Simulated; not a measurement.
# SiH− (triplet): correlated methods under varied settings at distance Si1–H2 = 2.895 Å

What do other methods and options give for SiH− (triplet) at this geometry, and how long do they take?

Program: an electronic-structure code, Gaussian basis. Level of theory: the settings change from run to run. These are calculated values, not measurements.

13 further runs of the same task are left out: 1 for a known fault of the program, 8 that didn't finish, 4 set aside as unsound or not needed. Runs told in other sessions of the task aren't counted.

### Step 1. What is computed

The geometry derives from a PBE0/def2-TZVPD stationary point (not a proven minimum). One bond is set to the value named and the two fragments are kept rigid.

2 atoms, charge -1, spin multiplicity 3.

Atoms are counted from 1 here; the program's logs count them from 0.

No contacts short enough for the rule that draws bonds.

### Step 2. BCCD(T)/def2-mTZVP

The input, in.yaml:

```yaml
crystal:
  periodic: [false, false, false]
  atoms:
    - {symbol: Si, position_ang: [0.000000, 0.000000, 0.000000]}
    - {symbol: H, position_ang: [0.000000, 0.000000, 2.895000]}
basis:
  gaussian: {orbitals: def2-mTZVP}
total_charge: -1
magnetization: {spin_polarized: true, initial_magnetization: 2}
hamiltonian: {xc: {name: PBE}}
correlation: {method: bccd_t, electrons: valence}
```

Run with:

```bash
> dft run in.yaml --threads 1 --pin off --events-out ev --progress --plain --max-ram 2393MiB
```

Output, shortened:

```text
Functional definition: PBE
  name "PBE"
  cite "Perdew, Burke & Ernzerhof, Phys. Rev. Lett. 77, 3865 (1996) doi:10.1103/PhysRevLett.77.3865"
  parent pbe
[...]
218 factors; integrals over basis functions are off by at most 2.1e-4 eV
[...]
mean field -7886.02932007 eV, -289.8062321700 hartree, gradient 7.6e-6 eV, S^2 2.145345; 4 other end points of the search recorded, 0 dependent functions left out
5 core orbitals not correlated: weight in the atoms' cores, before any rotation towards them, 1.000 or more for the frozen orbitals, at most 0.000 for the correlated occupied ones
reference -7873.96628574 eV, -289.3629238350 hartree; 4, 2 occupied and 16, 18 virtual orbitals, 218 factors
second order -1.73751087 eV of doubles, -0.19497622 eV of singles
cycle   1  -2.17279188 eV  change   -3.7e-1 eV  update   7.6e-2
[...]
cycle  16  -2.45155030 eV  change    7.2e-6 eV  update   6.0e-6
perturbative correction -0.08411498 eV, -0.0030911686 hartree
WARN: these amplitudes may be one of several solutions (largest doubles amplitude 0.19, level shift 1.32 eV)
Total energy: -7876.50195103 eV, -289.4561078155 hartree
```

Run time: 1.2 s. Hardware: 1 thread of Arm Neoverse V1, shared host.

From the report: ⟨S²⟩ of the determinant 2.145 (pure triplet: 2.00); correlation -2.5357 eV; largest double amplitude 0.19. The report flags that the cluster equations may have other roots.

### Step 3. CASSCF(2,5)/6-31++G**

The input, in.yaml:

```yaml
crystal:
  periodic: [false, false, false]
  atoms:
    - {symbol: Si, position_ang: [0.000000, 0.000000, 0.000000]}
    - {symbol: H, position_ang: [0.000000, 0.000000, 2.895000]}
basis:
  gaussian: {orbitals: "6-31++G**", fitting: {mean_field: def2-universal-jkfit}}
total_charge: -1
magnetization: {spin_polarized: false, initial_magnetization: 2}
correlation: {active_space: {window: {electrons: 2, orbitals: 5}}}
accuracy: high
scf: {lower_state_search: full}
output: {forces: true}
```

Same command.

Output, shortened:

```text
Functional definition: HF
  name "HF"
  cite "Fock, Z. Phys. 61, 126 (1930) doi:10.1007/BF01340294"
  parent pbe
[...]
146 factors; integrals over basis functions are off by at most 4.5e-1 eV
[...]
mean field -7873.77268358 eV, -289.3558090868 hartree, gradient 3.1e-8 eV, S^2 2.000000; 12 other end points of the search recorded, 0 dependent functions left out
reference -7873.77268358 eV, -289.3558090868 hartree; 9, 7 occupied and 20, 22 virtual orbitals, 146 factors
state -7873.83241414 eV, -289.3580041444 hartree
[...]
Total energy: -7873.83241414 eV, -289.3580041444 hartree
Atom 0 at     0.000000     0.000000     0.000000 Å, force     0.000000    -0.000000     1.055239 eV/Å
Atom 1 at     0.000000     0.000000     2.895000 Å, force    -0.000000     0.000000    -1.055239 eV/Å
Dipole moment:     0.000000    -0.000000    -1.756909 e Å
```

Run time: 0.63 s. Hardware: 1 thread of Arm Neoverse V1, shared host.

From the report: 25 determinants; active occupations 1.00, 1.00, 0.00, 0.00, 0.00.

### Step 4. CCSD/aug-cc-pVDZ

The input, in.yaml:

```yaml
crystal:
  periodic: [false, false, false]
  atoms:
    - {symbol: Si, position_ang: [0.000000, 0.000000, 0.000000]}
    - {symbol: H, position_ang: [0.000000, 0.000000, 2.895000]}
basis:
  gaussian: {orbitals: aug-cc-pVDZ}
total_charge: -1
magnetization: {spin_polarized: false, initial_magnetization: 2}
hamiltonian: {xc: {name: B3LYP}}
correlation: {method: ccsd, electrons: outside_noble_gas}
```

The command is unchanged.

Output, shortened:

```text
Functional definition: B3LYP
  name "B3LYP"
  cite "Stephens, Devlin, Chabalowski & Frisch, J. Phys. Chem. 98, 11623 (1994) doi:10.1021/j100096a001"
  cite "Becke, Phys. Rev. A 38, 3098 (1988) doi:10.1103/PhysRevA.38.3098"
  cite "Lee, Yang & Parr, Phys. Rev. B 37, 785 (1988) doi:10.1103/PhysRevB.37.785"
  cite "Vosko, Wilk & Nusair, Can. J. Phys. 58, 1200 (1980) doi:10.1139/p80-159"
[...]
363 factors; integrals over basis functions are off by at most 7.9e-4 eV
[...]
mean field -7890.76709887 eV, -289.9803423294 hartree, gradient 4.9e-6 eV, S^2 2.000000; 4 other end points of the search recorded, 0 dependent functions left out
[...]
unrestricted determinant -7874.77240744 eV, -289.3925482608 hartree, S^2 2.7093
5 core orbitals not correlated: weight in the atoms' cores, before any rotation towards them, 1.000 or more for the frozen orbitals, at most 0.000 for the correlated occupied ones
reference -7874.01592980 eV, -289.3647482206 hartree; 4, 2 occupied and 27, 29 virtual orbitals, 363 factors
second order -2.51513604 eV of doubles, -0.23146766 eV of singles
cycle   1  -3.13040366 eV  change   -3.9e-1 eV  update   1.0e-1
[...]
cycle  16  -3.42483126 eV  change   -9.4e-7 eV  update   4.3e-6
Total energy: -7877.44076106 eV, -289.4906084479 hartree
```

Run time: 1.7 s. Hardware: 1 thread of Arm Neoverse V1, shared host.

From the report: correlation -3.4248 eV; T1 0.050; largest double amplitude 0.10. The orbitals are Kohn-Sham ones, so correlation energy and T1 don't compare with those on Hartree-Fock orbitals.

### Step 5. CASCI(4,3)/STO-3G

The input, in.yaml:

```yaml
crystal:
  periodic: [false, false, false]
  atoms:
    - {symbol: Si, position_ang: [0.000000, 0.000000, 0.000000]}
    - {symbol: H, position_ang: [0.000000, 0.000000, 2.895000]}
basis:
  gaussian: {orbitals: STO-3G}
total_charge: -1
magnetization: {spin_polarized: false, initial_magnetization: 2}
hamiltonian: {pseudopotentials: {relativity: none}}
correlation: {active_space: {window: {electrons: 4, orbitals: 3}, fixed_orbitals: true}}
scf: {lower_state_search: off}
output: {forces: true}
```

Same command.

Output, shortened:

```text
Functional definition: HF
  name "HF"
  cite "Fock, Z. Phys. 61, 126 (1930) doi:10.1007/BF01340294"
  parent pbe
[...]
101 factors; integrals over basis functions are off by at most 2.5e-5 eV
[...]
mean field -7773.76367079 eV, -285.6805456551 hartree, gradient 8.9e-7 eV, S^2 2.000000; 0 other end points of the search recorded, 0 dependent functions left out
reference -7773.76367079 eV, -285.6805456551 hartree; 9, 7 occupied and 1, 3 virtual orbitals, 101 factors
state -7773.76367079 eV, -285.6805456551 hartree
[...]
Total energy: -7773.76367079 eV, -285.6805456551 hartree
Atom 0 at     0.000000     0.000000     0.000000 Å, force    -0.000000     0.000000     2.156811 eV/Å
Atom 1 at     0.000000     0.000000     2.895000 Å, force    -0.000000    -0.000000    -2.156811 eV/Å
Dipole moment:     0.000000    -0.000000    -1.826964 e Å
Checks for a lower state left out: starts, cluster_reference, orbital_swaps, neighbouring_geometries, increment
```

It took 0.06 s on 1 thread of Arm Neoverse V1, shared host.

From the report: 2 determinants; active occupations 2.00, 1.00, 1.00. With so small a space the active step adds no correlation: the energy is the mean field's.

### Step 6. NEVPT2(6,7)/def2-mTZVP

The input, in.yaml:

```yaml
crystal:
  periodic: [false, false, false]
  atoms:
    - {symbol: Si, position_ang: [0.000000, 0.000000, 0.000000]}
    - {symbol: H, position_ang: [0.000000, 0.000000, 2.895000]}
basis:
  gaussian: {orbitals: def2-mTZVP}
total_charge: -1
magnetization: {spin_polarized: false, initial_magnetization: 2}
correlation: {method: sc_nevpt2, electrons: outside_noble_gas, active_space: {window: {electrons: 6, orbitals: 7}}}
output: {forces: true}
```

Same command.

Output, shortened:

```text
Functional definition: HF
  name "HF"
  cite "Fock, Z. Phys. 61, 126 (1930) doi:10.1007/BF01340294"
  parent pbe
[...]
218 factors; integrals over basis functions are off by at most 2.1e-4 eV
[...]
mean field -7874.05229779 eV, -289.3660847193 hartree, gradient 2.8e-6 eV, S^2 2.000000; 2 other end points of the search recorded, 0 dependent functions left out
reference -7874.05229779 eV, -289.3660847193 hartree; 9, 7 occupied and 16, 18 virtual orbitals, 218 factors
state -7875.36164197 eV, -289.4142022304 hartree
state -7875.36164197 eV, -289.4142022304 hartree; corrected -7876.26677298 eV, -289.4474651815 hartree
[...]
WARN: the results are in doubt because close orbitals or states may skew the forces
Total energy: -7876.26677298 eV, -289.4474651815 hartree
Atom 0 at     0.000000     0.000000     0.000000 Å, force     0.000000     0.000000     0.978093 eV/Å
Atom 1 at     0.000000     0.000000     2.895000 Å, force    -0.000000    -0.000000    -0.978093 eV/Å
Dipole moment:    -0.000002     0.005683    -0.740586 e Å
In doubt: close orbitals or states may skew the forces
```

Run time: 12 s. Hardware: 1 thread of Arm Neoverse V1, shared host.

From the report: 1,225 determinants; active occupations 1.98, 1.81, 1.00, 1.00, 0.20, 0.01, 0.01. The program marks this result as in doubt; its last lines say why.

### Step 7. The runs in one table

Where basis and cores are those of an earlier FCI/aug-cc-pVDZ run (-7877.7035 eV), and the records show the same count of frozen orbitals and kind of state, the miss against it is given; a blank cell means that this couldn't be shown. † marks a result that the program doubts.

```tsv
level	correlated	functions	energy (eV)	from FCI (meV)	time
BCCD(T)/def2-mTZVP (on PBE orbitals) †	valence	25	-7876.5020		1.2 s
CASSCF(2,5)/6-31++G**		29	-7873.8324		0.63 s
CCSD/aug-cc-pVDZ (on B3LYP orbitals)	outside noble gas	36	-7877.4408	262.8	1.7 s
CASCI(4,3)/STO-3G		10	-7773.7637		0.06 s
NEVPT2(6,7)/def2-mTZVP †	outside noble gas	25	-7876.2668		12 s
```

### Step 8. Summary of results

```
quantity                           value
    runs                               5
quickest       CASCI(4,3)/STO-3G, 0.06 s
 slowest  NEVPT2(6,7)/def2-mTZVP †, 12 s
```

**Reading.** Total energies in different bases, with other cores or another treatment of relativity can't be set against each other. NEVPT2(6,7)/def2-mTZVP † took 192 times as long as CASCI(4,3)/STO-3G; the jobs differ in more than the method. Cores frozen from Kohn-Sham orbitals shift the total energy.
